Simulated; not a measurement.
Ba (bcc, W type): values from a third-order Birch-Murnaghan fit to a volume scan beside measured ones. Computed values: PBE (plane waves to 420 eV, PAW, scalar-relativistic). Ba was relaxed with its symmetry unable to fall. The relaxation of Ba began in Cmcm and ended in this group.

| quantity | reference | kind |
|---|---|---|
| Lattice constant a (Å) | 4.995 | measured, corrected to the static lattice |
| Bulk modulus B₀ (GPa) | 9.34 | measured, corrected to the static lattice |

References as given in: Gábor I. Csonka, John P. Perdew, Adrienn Ruzsinszky et al., Physical Review B (2009), arXiv:0903.4037; H. Levämäki, M. P. J. Punkkinen, K. Kokko et al., Physical Review B (2014), arXiv:1402.3671.

### Question
Estimate the PBE values and the sign and size of each difference.

### Answer
```csv
quantity,PBE,difference
Lattice constant a (Å),5.021,+0.5 %
Bulk modulus B₀ (GPa),8.8,-5.9 %
```

PBE overestimates the lattice constant a by 0.5 %. For the bulk modulus B₀ it lies within 13.5 % of the reference.

(Under strain, the slope of the energy per volume gives the stress and its curvature an elastic modulus.)
